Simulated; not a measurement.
# Property card for SiC

SiC:
```
CELL_PARAMETERS angstrom
      3.07116     0.00000     0.00000
     -1.53558     2.65970     0.00000
      0.00000     0.00000     5.03621
ATOMIC_POSITIONS crystal
  Si 0.66667 0.33333 0.00063
  Si 0.33333 0.66667 0.50063
  C  0.66667 0.33333 0.62457
  C  0.33333 0.66667 0.12457
```

Space group P6_3mc (No. 186), wurtzite; conventional cell a = 3.0712 Å, b = 3.0712 Å, c = 5.0362 Å, α = 90.00°, β = 90.00°, γ = 120.00°.

Method: the unnamed program at the HSE06 level (PAW). Geometry: relaxed at this level of theory. Other levels are named where they apply.

**Cell and energy**

- Volume per atom = 10.28 Å³
- Density = 3.24 g/cm³

**Electronic structure**

Band gap: 3.17 eV (indirect)
Valence-band maximum: at Γ
Conduction-band minimum: at K (2 equivalent valleys)
Smallest direct gap on the standard path: 5.06 eV

**Mechanics**

- Bulk modulus (Birch–Murnaghan fit): 233 GPa
- Pressure derivative B′: 3.8

**Charges**

* **Bader charges**: Si +2.87, C -2.87 e

Measured values beside these (the calculation is for a static lattice, so differences also hold thermal and zero-point effects unless the basis says static lattice):

| quantity | measured | HSE06 | basis and source |
|---|---|---|---|
| gap (eV) | 3.33 | 3.17 | temperature not stated; as given in Daiki Deguchi, Kazunori Sato, Hiori Kino et al., Japanese Journal of Applied Physics (2016), arXiv:1512.06930 |
| a (Å) | 3.076 | 3.071 | room temperature; as given in Beate Paulus, Fa-Jian Shi, Hermann Stoll, Journal of Physics Condensed Matter (1997), arXiv:cond-mat/9701136 |
| c (Å) | 5.048 | 5.036 | room temperature; as given in Beate Paulus, Fa-Jian Shi, Hermann Stoll, Journal of Physics Condensed Matter (1997), arXiv:cond-mat/9701136 |

The cell was relaxed with HSE06 under the symmetry of its start. The hybrid was solved on a coarse mesh, the path and, where they were found, the r²SCAN edge points; its band edges are the extreme levels among these.

Potentials: the later of the program's two PAW sets.
